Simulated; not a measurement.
### Question
FeAs₂ in space group Pnnm (No. 58; Fe on 2a, As on 4g) is relaxed with plane-wave PAW r²SCAN. What lattice parameters of the conventional cell result?

### Answer
a = 5.250 Å, b = 5.966 Å, c = 2.873 Å.

### Question
Give the free coordinates with the occupied sites.

### Answer
In one choice of origin and axes:

```
atom  site  symmetry       x       y       z
----  ----  --------  ------  ------  ------
Fe      2a     ..2/m  0.0000  0.0000  0.0000
As      4g       ..m  0.1787  0.3631  0.0000
```

### Question
Is it a metal or does it have a gap at this level?

### Answer
A gap of 0.51 eV, indirect.

Measured, for comparison: gap (eV) 0.22 [transport: resistivity; temperature not stated; as given in A. Pishtshev, P. Rubin, Physical review. B. (2016), arXiv:1603.02958] against 0.51 (no spin–orbit coupling). The calculation is for a static lattice.

The first step of the workflow began from a Materials Project structure, measured or hypothetical; the Crystallography Open Database files this formula in space group No. 58, but the cells were not matched. Its standing as an ambient phase is unchecked. The cell was relaxed with r²SCAN under the symmetry of its start; whether a distortion lowers the energy is not shown. The run is not spin-polarised. Scalar-relativistic: spin–orbit coupling is off unless named, which matters more the heavier the elements.

Potentials: the later of the program's two PAW sets.
